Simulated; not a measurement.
In plane-wave PAW PBE, MgCl2 in the trigonal phase (R-3m; Mg on 3a, Cl on 6c) relaxes to a = 3.675 Å, c = 20.345 Å. Mg has 6 nearest neighbours from 2.53 Å (octahedral); Cl has 3 nearest neighbours from 2.53 Å (trigonal pyramidal). Its formation energy from the elements is -1.87 eV/atom, with no fitted shifts.

It is gapped at this level: 5.66 eV (indirect).

Measured, for comparison: gap (eV) 7.50 [temperature not stated; as given in Andrés Aguado, Andrés Ayuela, José M. López et al., Journal of the Physical Society of Japan (1999), arXiv:cond-mat/9901145] against 5.66. The calculation is for a static lattice.

The first step of the workflow began from a Materials Project structure, measured or hypothetical; the Crystallography Open Database files this formula in space group No. 166, but the cells were not matched. Whether it is the stable phase at ambient conditions was not checked. The PBE relaxation kept the symmetry of its start; its stability against distortions is not shown here. The volume lies over 15 % above that of the usual cell of this phase: another minimum, or an error of the functional. A crystal of weakly bound layers computed without a dispersion correction: the cell and the soft elastic constants depend strongly on that. The references are the lowest solids computed at this level, not always the standard phases (solids in place of the gases).

Potentials: the later of the program's two PAW sets.
